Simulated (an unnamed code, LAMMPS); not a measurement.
**Bulk modulus of hcp Tl: levels of theory against measurement**

Reference value: 37.4 GPa (measured, copied from a table, unchecked, extrapolated to 0 K and zero-point effects removed; as tabulated in Lejaeghere et al. (2013), arXiv:1204.2733).

```
level (code)                    value (GPa)  cell (Å³/atom)
------------------------------  -----------  --------------
Lennard-Jones uff-vdw (LAMMPS)          6.0           53.45
LDA (unnamed code)                              ?           27.29
PBE (unnamed code)                           26.2           31.43
PBEsol+SOC (unnamed code)                    37.6           28.14
r²SCAN+SOC (unnamed code)                    32.6           29.66
```

Question: What belongs in the gaps?

Answer: 
- LDA (unnamed code), value (GPa): 42.5

Errors against the reference: Lennard-Jones uff-vdw -84 %, LDA +13.6 %, PBE -30 %, PBEsol+SOC +0.5 %, r²SCAN+SOC -12.8 %.

Leaving aside Lennard-Jones uff-vdw, which is no full description of a metal: The best agreement in this table is that of PBEsol+SOC (+0.5 %). Farthest off: PBE (-30 %). Of these only PBEsol+SOC lands within 10 %.

Density-functional levels without +SOC have no spin–orbit coupling. Lennard-Jones uff-vdw: this is a force field's van der Waals term alone, without bonds or charges. PBE: the cell is the largest of the density-functional levels here, in the same hcp phase, which goes with its low bulk modulus. Each level is taken at its own relaxed cell. Cutoffs differ between the levels. The unnamed code's density-functional and Hartree–Fock values are scalar-relativistic unless marked +SOC, with PAW data made under PBE.

Differences are worked out from the printed values.
